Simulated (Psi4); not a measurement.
# wB97M-V/def2-TZVPP (density fitting) run of CH6Si (SMILES C[SiH3])

Aim: the energy of CH6Si. 

Program for the calculation: Psi4 1.11.

### 1 The molecule

CH6Si: 8 atoms, total charge 0, spin state singlet. SMILES: `C[SiH3]`.

Bond lengths: C1–Si2 1.871 Å, C1–H3 1.092 Å, C1–H4 1.092 Å, C1–H5 1.092 Å, Si2–H6 1.488 Å, Si2–H7 1.488 Å, Si2–H8 1.488 Å. Some angles: C1–Si2–H6 110.6°, C1–Si2–H7 110.8°, C1–Si2–H8 110.7°, Si2–C1–H3 110.7°, Si2–C1–H4 110.9°, Si2–C1–H5 110.8°, H6–Si2–H7 108.2°, H6–Si2–H8 108.2°, H7–Si2–H8 108.2°, H3–C1–H4 108.1°.

### 2 The energy at wB97M-V/def2-TZVPP (density fitting)

calc.in reads:

```
memory 3300 MB

molecule mol {
  0 1
  C
  Si 1 1.870838
  H 1 1.092178 2 110.71871
  H 1 1.092066 3 108.11675 2 121.66083
  H 1 1.092137 4 108.12356 3 -116.8124
  H 2 1.488217 1 110.62907 4 -179.59121
  H 2 1.488193 6 108.21987 1 121.49912
  H 2 1.488196 7 108.2073 6 -117.06349
  units angstrom
  symmetry c1
}

set globals {
  basis                def2-TZVPP
  scf_type             df
  dft_radial_points    99
  dft_spherical_points 590
  dft_vv10_postscf     true
}

e_tot, wfn = energy("wb97m-v", return_wfn=True)
print_variables()
```

The run is started by

```
$ psi4 -n 2 calc.in calc.out
```

**Question.** What will come out? Wanted: total energy; dipole moment; HOMO energy; LUMO energy; HOMO–LUMO gap.

**Answer.** As computed:

At wB97M-V/def2-TZVPP (density fitting):

| quantity | value |
| --- | --- |
| total energy | -331.16730 Eh |
| dipole moment | 0.81 D |
| HOMO energy | -11.57 eV |
| LUMO energy | 2.10 eV |
| HOMO–LUMO gap | 13.67 eV |

Experiment gives 0.74 D for the dipole moment (NIST CCCBDB), so the computed value is 0.07 D (9 %) too high.

**Sources of the measured values.**

From NIST CCCBDB, for the gas: dipole moment 0.74 D.
